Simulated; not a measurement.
Results of r²SCAN (PAW) for rock-salt LiBr.

Run with plane-wave cutoff 560 eV, 10×10×10 k mesh, Fermi–Dirac smearing 0.01 eV, scalar-relativistic PAW data made under PBE.

Cell (relaxed at this level):

```xyz
2
Lattice="0.0000 2.7400 2.7400 2.7400 0.0000 2.7400 2.7400 2.7400 0.0000" Properties=species:S:1:pos:R:3 pbc="T T T"
Li     0.0000     0.0000     0.0000
Br     2.7400     2.7400     2.7400
```

Problem. What does this level give for the bulk modulus B0, band gap, width of the whole s-p valence band and pressure derivative B′ of the bulk modulus?

Solution. 
- bulk modulus B0: 27.9 GPa
- band gap: 5.87 eV
- width of the whole s-p valence band: 13.94 eV
- pressure derivative B′ of the bulk modulus: 4.4

Measured, for comparison: band gap 7.6 eV (temperature not stated, no zero-point or thermal correction; as tabulated in Abedi et al. (2022), arXiv:2211.14644); bulk modulus 26.3 GPa (4 K, zero-point motion not removed; as tabulated in Doll and Stoll (1998), arXiv:cond-mat/9801031). Computed (rounded) less measured: bulk modulus +6 %.

Spin–orbit coupling is not included.

Static lattice: no zero-point or thermal effects.

The program is a code for electronic structure.
